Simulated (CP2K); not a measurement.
# BLYP-D3(BJ)/DZVP-MOLOPT-SR-GTH (core potential) run of C4H6 (methylenecyclopropane)

What is the energy change on altering one bond length of C4H6 (methylenecyclopropane) at BLYP-D3(BJ)/DZVP-MOLOPT-SR-GTH (core potential)? 

The calculation is run with CP2K 2026.2.

1 further run of the same task is left out (set aside as unsound or not needed).

**Experimental background.**

From NIST CCCBDB, for the gas: dipole moment 0.4 D.

How close the calculation comes is told below.

## 1. The structure to begin with

C4H6: 10 atoms, total charge 0, spin state singlet. As SMILES, `C=C1CC1`. The coordinates come from a PBE0-D4/def2-TZVP relaxation.

Bond lengths: C1–C2 1.314 Å, C2–C3 1.458 Å, C2–C4 1.458 Å, C3–C4 1.528 Å, C1–H5 1.085 Å, C1–H6 1.085 Å, C3–H7 1.085 Å, C3–H8 1.085 Å, C4–H9 1.085 Å, C4–H10 1.085 Å. Some angles: C1–C2–C3 148.4°, C1–C2–C4 148.4°, C3–C2–C4 63.2°, C2–C3–C4 58.4°, C2–C4–C3 58.4°, C2–C1–H5 121.2°, C2–C1–H6 121.2°, C2–C3–H7 118.7°, C2–C3–H8 118.7°, C4–C3–H7 117.7°.

## 2. The energy at BLYP-D3(BJ)/DZVP-MOLOPT-SR-GTH (core potential)

run.inp

```
&FORCE_EVAL
  METHOD QS
  &DFT
    BASIS_SET_FILE_NAME BASIS_MOLOPT
    POTENTIAL_FILE_NAME GTH_POTENTIALS
    &QS
      METHOD GPW
      EPS_DEFAULT 1.0E-10
    &END QS
    ! real-space grids
    &MGRID
      CUTOFF 400
      REL_CUTOFF 50
      NGRIDS 4
    &END MGRID
    ! isolated system
    &POISSON
      PERIODIC NONE
      POISSON_SOLVER MULTIPOLE
    &END POISSON
    &SCF
      SCF_GUESS ATOMIC
      EPS_SCF 1.0E-06
      MAX_SCF 30
      &OT
        MINIMIZER DIIS
        PRECONDITIONER FULL_ALL
      &END OT
      &OUTER_SCF
        EPS_SCF 1.0E-06
        MAX_SCF 10
      &END OUTER_SCF
    &END SCF
    ! exchange and correlation
    &XC
      &XC_FUNCTIONAL BLYP
      &END XC_FUNCTIONAL
      &VDW_POTENTIAL
        POTENTIAL_TYPE PAIR_POTENTIAL
        &PAIR_POTENTIAL
          TYPE DFTD3(BJ)
          PARAMETER_FILE_NAME dftd3.dat
          REFERENCE_FUNCTIONAL BLYP
          R_CUTOFF 15
        &END PAIR_POTENTIAL
      &END VDW_POTENTIAL
    &END XC
    &PRINT
      &MOMENTS
        PERIODIC F
        REFERENCE COM
        MAX_MOMENT 1
      &END MOMENTS
      &MO_CUBES
        NLUMO 5
        NHOMO -1
        WRITE_CUBE F
      &END MO_CUBES
      &HIRSHFELD OFF
      &END HIRSHFELD
    &END PRINT
  &END DFT
  &SUBSYS
    &CELL
      ABC 10.4 10.7 10.5
      PERIODIC NONE
    &END CELL
    &COORD
      C     -1.246550     0.749310    -0.827290
      C     -0.267200     0.160900    -0.177320
      C      0.559730    -1.024530     0.014480
      C      0.756050     0.233700     0.858730
      H     -1.784520     0.237140    -1.617880
      H     -1.546990     1.765000    -0.593050
      H      0.122140    -1.892780     0.496620
      H      1.316520    -1.257730    -0.727620
      H      1.642590     0.831980     0.674530
      H      0.448240     0.197000     1.898790
    &END COORD
    &TOPOLOGY
      &CENTER_COORDINATES
      &END CENTER_COORDINATES
    &END TOPOLOGY
    &KIND C
      BASIS_SET DZVP-MOLOPT-SR-GTH-q4
      POTENTIAL GTH-BLYP-q4
    &END KIND
    &KIND H
      BASIS_SET DZVP-MOLOPT-SR-GTH-q1
      POTENTIAL GTH-BLYP-q1
    &END KIND
  &END SUBSYS
&END FORCE_EVAL

&GLOBAL
  PROJECT run
  RUN_TYPE ENERGY
  PRINT_LEVEL MEDIUM
&END GLOBAL
```

Command:

```console
$ OMP_NUM_THREADS=1 cp2k.psmp run.inp > run.out
```

Log:

```text
CP2K| version string:                                       CP2K version 2026.2
[...]
 GLOBAL| Method name                                                        CP2K
[...]
 GLOBAL| Run type                                                         ENERGY
[...]
 DFT| Spin restricted Kohn-Sham (RKS) calculation                            RKS
 DFT| Multiplicity                                                             1
[...]
 DFT| Charge                                                                   0
[...]
 FUNCTIONAL| BECKE88:
 FUNCTIONAL| LYP:
[...]
 QS| Method:                                                                 GPW
[...]
 QS| Density cutoff [a.u.]:                                                200.0
[...]
 QS| Relative density cutoff [a.u.]:                                        25.0
[...]
                             - Atoms:                                         10
[...]
                             - Spherical basis functions:                     82
[...]
 Number of electrons:                                                         22
[...]
     1 OT DIIS     0.15E+00    1.2     0.19541572       -23.3659695459 -2.34E+01
[...]
    28 OT DIIS     0.15E+00    1.3     0.00000078       -26.1585196270 -9.13E-11
  *** SCF run converged in    28 steps ***
[...]
  Overlap energy of the core charge distribution:               0.00000350881781
  Self energy of the core charge distribution:                -61.86679998416575
  Core Hamiltonian energy:                                     19.92735857545602
  Hartree energy:                                              24.82390911865462
  Exchange-correlation energy:                                 -9.03018336333410
  Dispersion energy:                                           -0.01280748246186
  Total energy:                                               -26.15851962703328
[...]
                     Mulliken Population Analysis
 #  Atom  Element  Kind  Atomic population                           Net charge
       1     C        1          4.157665                             -0.157665
       2     C        1          3.886643                              0.113357
       3     C        1          4.135597                             -0.135597
       4     C        1          4.135635                             -0.135635
       5     H        2          0.958347                              0.041653
       6     H        2          0.958353                              0.041647
       7     H        2          0.941932                              0.058068
       8     H        2          0.941953                              0.058047
       9     H        2          0.941952                              0.058048
      10     H        2          0.941923                              0.058077
 # Total charge                             22.000000                  0.000000
[...]
  Dipole moment [Debye]
    X=  0.2879128E+00 Y= -0.1738086E+00 Z=  0.1926213E+00  Total=      0.3875644
[...]
 HOMO - LUMO gap [eV] :    5.550017
 ENERGY| Total FORCE_EVAL ( QS ) energy [hartree]            -26.158519627033275
[...]
```

It took 38 s on 1 thread of Arm Neoverse V1, shared host; peak memory 0.9 GiB.

## 3. The distorted shape at the same level

run.inp

```
&GLOBAL
    PROJECT run
    RUN_TYPE ENERGY
    PRINT_LEVEL MEDIUM
&END GLOBAL

&FORCE_EVAL
    METHOD QS
    &DFT
        BASIS_SET_FILE_NAME BASIS_MOLOPT
        POTENTIAL_FILE_NAME GTH_POTENTIALS
        &QS
            METHOD GPW
            EPS_DEFAULT 1.0E-10
        &END QS
        ! plane-wave cutoff in Ry
        &MGRID
            CUTOFF 400
            REL_CUTOFF 50
            NGRIDS 4
        &END MGRID
        ! cluster boundary conditions
        &POISSON
            PERIODIC NONE
            POISSON_SOLVER MULTIPOLE
        &END POISSON
        ! SCF settings
        &SCF
            SCF_GUESS ATOMIC
            EPS_SCF 1.0E-06
            MAX_SCF 50
            &OT
                MINIMIZER DIIS
                PRECONDITIONER FULL_ALL
            &END OT
            &OUTER_SCF
                EPS_SCF 1.0E-06
                MAX_SCF 8
            &END OUTER_SCF
        &END SCF
        ! functional
        &XC
            &XC_FUNCTIONAL BLYP
            &END XC_FUNCTIONAL
            &VDW_POTENTIAL
                POTENTIAL_TYPE PAIR_POTENTIAL
                &PAIR_POTENTIAL
                    TYPE DFTD3(BJ)
                    PARAMETER_FILE_NAME dftd3.dat
                    REFERENCE_FUNCTIONAL BLYP
                    R_CUTOFF 15
                &END PAIR_POTENTIAL
            &END VDW_POTENTIAL
        &END XC
        ! extra output
        &PRINT
            &MOMENTS
                PERIODIC F
                REFERENCE COM
                MAX_MOMENT 1
            &END MOMENTS
            &MO_CUBES
                NLUMO 1
                NHOMO -1
                WRITE_CUBE F
            &END MO_CUBES
            &HIRSHFELD OFF
            &END HIRSHFELD
        &END PRINT
    &END DFT
    &SUBSYS
        ! vacuum box
        &CELL
            ABC 10.4 10.9 10.5
            PERIODIC NONE
        &END CELL
        &COORD
            UNIT bohr
            C     -2.1075945     1.9081472    -1.8366475
            C     -0.2568913     0.7962134    -0.6083822
            C      1.3057800    -1.4439246    -0.2459327
            C      1.6767710     0.9337855     1.3494685
            H     -3.1242105     0.9402861    -3.3306461
            H     -2.6753439     3.8275231    -1.3939980
            H      0.2308111    -3.5768358     0.9384758
            H      2.7359058    -1.8846087    -1.6482985
            H      3.3520888     2.0643708     1.0013810
            H      1.0950944     0.8644325     3.3148971
        &END COORD
        &TOPOLOGY
            &CENTER_COORDINATES
            &END CENTER_COORDINATES
        &END TOPOLOGY
        &KIND C
            BASIS_SET DZVP-MOLOPT-SR-GTH-q4
            POTENTIAL GTH-BLYP-q4
        &END KIND
        &KIND H
            BASIS_SET DZVP-MOLOPT-SR-GTH-q1
            POTENTIAL GTH-BLYP-q1
        &END KIND
    &END SUBSYS
&END FORCE_EVAL
```

Command:

```console
$ OMP_NUM_THREADS=1 cp2k.psmp -i run.inp > run.out 2>&1
```

Log (excerpt; [...] marks lines left out):

```text
CP2K| version string:                                       CP2K version 2026.2
[...]
 GLOBAL| Method name                                                        CP2K
[...]
 GLOBAL| Run type                                                         ENERGY
[...]
 DFT| Spin restricted Kohn-Sham (RKS) calculation                            RKS
 DFT| Multiplicity                                                             1
[...]
 DFT| Charge                                                                   0
[...]
 FUNCTIONAL| BECKE88:
 FUNCTIONAL| LYP:
[...]
 QS| Method:                                                                 GPW
[...]
 QS| Density cutoff [a.u.]:                                                200.0
[...]
 QS| Relative density cutoff [a.u.]:                                        25.0
[...]
                             - Atoms:                                         10
[...]
                             - Spherical basis functions:                     82
[...]
 Number of electrons:                                                         22
[...]
     1 OT DIIS     0.15E+00    1.2     0.20613080       -23.3833787686 -2.34E+01
[...]
    28 OT DIIS     0.15E+00    1.2     0.00000068       -26.1209142318 -5.17E-11
  *** SCF run converged in    28 steps ***
[...]
  Overlap energy of the core charge distribution:               0.00000316206408
  Self energy of the core charge distribution:                -61.86679998416575
  Core Hamiltonian energy:                                     19.72142002800844
  Hartree energy:                                              24.99026917327819
  Exchange-correlation energy:                                 -8.95261540884564
  Dispersion energy:                                           -0.01319120218727
  Total energy:                                               -26.12091423184796
[...]
                     Mulliken Population Analysis
 #  Atom  Element  Kind  Atomic population                           Net charge
       1     C        1          4.156356                             -0.156356
       2     C        1          3.898102                              0.101898
       3     C        1          4.200956                             -0.200956
[...]
  Dipole moment [Debye]
    X=  0.2467387E+00 Y= -0.1179426E+00 Z=  0.2009277E+00  Total=      0.3393558
[...]
 HOMO - LUMO gap [eV] :    5.275922
 ENERGY| Total FORCE_EVAL ( QS ) energy [hartree]            -26.120914231847962
[...]
```

Wall time 37 s (1 thread of Arm Neoverse V1, shared host); peak memory 0.9 GiB.

## 4. What came out

Level: BLYP-D3(BJ)/DZVP-MOLOPT-SR-GTH (core potential).

| quantity | value |
| --- | --- |
| first shape: total energy | -26.15852 Eh |
| first shape: dipole moment | 0.39 D |
| first shape: HOMO energy | -5.95 eV |
| first shape: LUMO energy | -0.40 eV |
| first shape: HOMO–LUMO gap | 5.55 eV |
| first shape: dispersion energy | -33.63 kJ/mol |
| distorted shape: total energy | -26.12091 Eh |
| distorted shape: dipole moment | 0.34 D |
| distorted shape: HOMO energy | -5.92 eV |
| distorted shape: LUMO energy | -0.65 eV |
| distorted shape: HOMO–LUMO gap | 5.28 eV |
| distorted shape: dispersion energy | -34.63 kJ/mol |
| energy change with the C3–H7 bond stretched from 1.085 to 1.411 Å | 1.023 eV |

What this shows: With the C3–H7 bond stretched from 1.085 to 1.411 Å the energy rises by 1.02 eV (24 kcal/mol). The first shape isn't relaxed at this level, so the change isn't measured from a minimum. The measured dipole moment is 0.40 D (NIST CCCBDB); the computed value is 0.01 D (3 %) too low.
